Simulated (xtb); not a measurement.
xtb input (GFN2-xTB):

```bash
xtb mol.xyz --gfn 2 --sp --chrg -1 --uhf 0
```
mol.xyz:
```
2

Cl    -0.00000000    -0.00000000    -0.50551697
O      0.00000000     0.00000000     1.07422357
```

Output:

```
           -------------------------------------------------
          |                Calculation Setup                |
           -------------------------------------------------

           -------------------------------------------------
          |                 G F N 2 - x T B                 |
           -------------------------------------------------

        Reference                      10.1021/acs.jctc.8b01176
      * Hamiltonian:
        H0-scaling (s, p, d)           1.850000    2.230000    2.230000
        zeta-weighting                 0.500000
      * Dispersion:
        s8                             2.700000
        a1                             0.520000
        a2                             5.000000
        s9                             5.000000
      * Repulsion:
        kExp                           1.500000    1.000000
        rExp                           1.000000
      * Coulomb:
        alpha                          2.000000
        third order                    shell-resolved
        anisotropic                    true
        a3                             3.000000
        a5                             4.000000
        cn-shift                       1.200000
        cn-exp                         4.000000
        max-rad                        5.000000

          ...................................................
          :                      SETUP                      :
          :.................................................:
          :  # basis functions                  14          :
          :  # atomic orbitals                  13          :
          :  # shells                            5          :
          :  # electrons                        14          :
          :  max. iterations                   250          :
          :  Hamiltonian                  GFN2-xTB          :
          :  restarted?                      false          :
          :  GBSA solvation                  false          :
          :  PC potential                    false          :
          :  electronic temp.          300.0000000     K    :
          :  accuracy                    1.0000000          :
          :  -> integral cutoff          0.2500000E+02      :
          :  -> integral neglect         0.1000000E-07      :
          :  -> SCF convergence          0.1000000E-05 Eh   :
          :  -> wf. convergence          0.1000000E-03 e    :
          :  Broyden damping             0.4000000          :
          :  net charge                         -1          :
          :  unpaired electrons                  0          :
          ...................................................

 iter      E             dE          RMSdq      gap      omega  full diag
   1     -8.7464183 -0.874642E+01  0.100E+01    5.21       0.0  T
   2     -8.7486800 -0.226165E-02  0.582E+00    5.03       1.0  T
   3     -8.7497566 -0.107660E-02  0.116E+00    4.92       1.0  T
   4     -8.7502611 -0.504532E-03  0.634E-01    4.97       1.0  T
   5     -8.7508269 -0.565828E-03  0.335E-01    4.84       1.0  T
   6     -8.7509738 -0.146864E-03  0.232E-01    4.86       1.0  T
   7     -8.7510288 -0.550267E-04  0.374E-02    4.80       1.9  T
   8     -8.7510294 -0.615510E-06  0.577E-03    4.81      12.3  T
   9     -8.7510295 -0.191593E-07  0.105E-03    4.81      67.0  T
  10     -8.7510295 -0.521799E-09  0.660E-05    4.81    1071.0  T
  11     -8.7510295 -0.123990E-11  0.183E-05    4.81    3861.4  T

   *** convergence criteria satisfied after 11 iterations ***

         #    Occupation            Energy/Eh            Energy/eV
      -------------------------------------------------------------
         1        2.0000           -0.8290463             -22.5595
         2        2.0000           -0.3611036              -9.8261
         3        2.0000           -0.2351253              -6.3981
         4        2.0000           -0.2149743              -5.8497
         5        2.0000           -0.2149743              -5.8497
         6        2.0000           -0.1073381              -2.9208
         7        2.0000           -0.1073381              -2.9208 (HOMO)
         8                          0.0694284               1.8892 (LUMO)
         9                          0.2622937               7.1374
        10                          0.2622937               7.1374
        11                          0.2949624               8.0263
        12                          0.2949624               8.0263
        13                          0.5298755              14.4186
      -------------------------------------------------------------
                  HL-Gap            0.1767664 Eh            4.8101 eV
             Fermi-level           -0.0189549 Eh           -0.5158 eV

 SCC (total)                   0 d,  0 h,  0 min,  0.002 sec
 SCC setup                      ...        0 min,  0.000 sec (  3.512%)
 Dispersion                     ...        0 min,  0.000 sec (  1.024%)
 classical contributions        ...        0 min,  0.000 sec (  0.526%)
 integral evaluation            ...        0 min,  0.000 sec ( 12.186%)
 iterations                     ...        0 min,  0.001 sec ( 62.076%)
 molecular gradient             ...        0 min,  0.000 sec ( 15.021%)
 printout                       ...        0 min,  0.000 sec (  5.125%)

         :::::::::::::::::::::::::::::::::::::::::::::::::::::
         ::                     SUMMARY                     ::
         :::::::::::::::::::::::::::::::::::::::::::::::::::::
         :: total energy              -8.748593430331 Eh    ::
         :: gradient norm              0.052252237211 Eh/a0 ::
         :: HOMO-LUMO gap              4.810059285768 eV    ::
         ::.................................................::
         :: SCC energy                -8.751029456176 Eh    ::
         :: -> isotropic ES            0.216585183944 Eh    ::
         :: -> anisotropic ES         -0.029316249682 Eh    ::
         :: -> anisotropic XC         -0.024528858063 Eh    ::
         :: -> dispersion             -0.000566867955 Eh    ::
         :: repulsion energy           0.002436025845 Eh    ::
         :: add. restraining           0.000000000000 Eh    ::
         :: total charge              -1.000000000000 e     ::
         :::::::::::::::::::::::::::::::::::::::::::::::::::::

           -------------------------------------------------
          |                Property Printout                |
           -------------------------------------------------

    * Orbital Energies and Occupations

         #    Occupation            Energy/Eh            Energy/eV
      -------------------------------------------------------------
         1        2.0000           -0.8290463             -22.5595
         2        2.0000           -0.3611036              -9.8261
         3        2.0000           -0.2351253              -6.3981
         4        2.0000           -0.2149743              -5.8497
         5        2.0000           -0.2149743              -5.8497
         6        2.0000           -0.1073381              -2.9208
         7        2.0000           -0.1073381              -2.9208 (HOMO)
         8                          0.0694284               1.8892 (LUMO)
         9                          0.2622937               7.1374
        10                          0.2622937               7.1374
        11                          0.2949624               8.0263
        12                          0.2949624               8.0263
        13                          0.5298755              14.4186
      -------------------------------------------------------------
                  HL-Gap            0.1767664 Eh            4.8101 eV
             Fermi-level           -0.0189549 Eh           -0.5158 eV
Note: The following floating-point exceptions are signalling: IEEE_UNDERFLOW_FLAG IEEE_DENORMAL
normal termination of xtb

     #   Z          covCN         q      C6AA      α(0)
     1  17 Cl       0.938    -0.254   107.219    15.841
     2   8 O        0.938    -0.746    29.930     7.337

 Mol. C6AA /au·bohr⁶  :        249.047001
 Mol. C8AA /au·bohr⁸  :       8324.535590
 Mol. α(0) /au        :         23.178572

Wiberg/Mayer (AO) data.
largest (>0.10) Wiberg bond orders for each atom

 ---------------------------------------------------------------------------
     #   Z sym  total        # sym  WBO       # sym  WBO       # sym  WBO
 ---------------------------------------------------------------------------
     1  17 Cl   1.129 --     2 O    1.129
     2   8 O    1.129 --     1 Cl   1.129
 ---------------------------------------------------------------------------

Topologies differ in total number of bonds
Writing topology from bond orders to xtbtopo.mol

molecular dipole:
                 x           y           z       tot (Debye)
 q only:        0.000       0.000      -1.271
   full:        0.000      -0.000      -0.569       1.445
molecular quadrupole (traceless):
                xx          xy          yy          xz          yz          zz
 q only:        1.653       0.000       1.653       0.000       0.000      -3.306
  q+dip:        2.988       0.000       2.988       0.000       0.000      -5.977
   full:        2.362      -0.000       2.362       0.000       0.000      -4.725

           -------------------------------------------------
          | TOTAL ENERGY               -8.748593430331 Eh   |
          | GRADIENT NORM               0.052252237211 Eh/α |
          | HOMO-LUMO GAP               4.810059285768 eV   |
           -------------------------------------------------

------------------------------------------------------------------------
------------------------------------------------------------------------
 total:
 SCF:
```

This state (charge -1, singlet) is run at the relaxed geometry of the species with charge 0 and multiplicity 2.
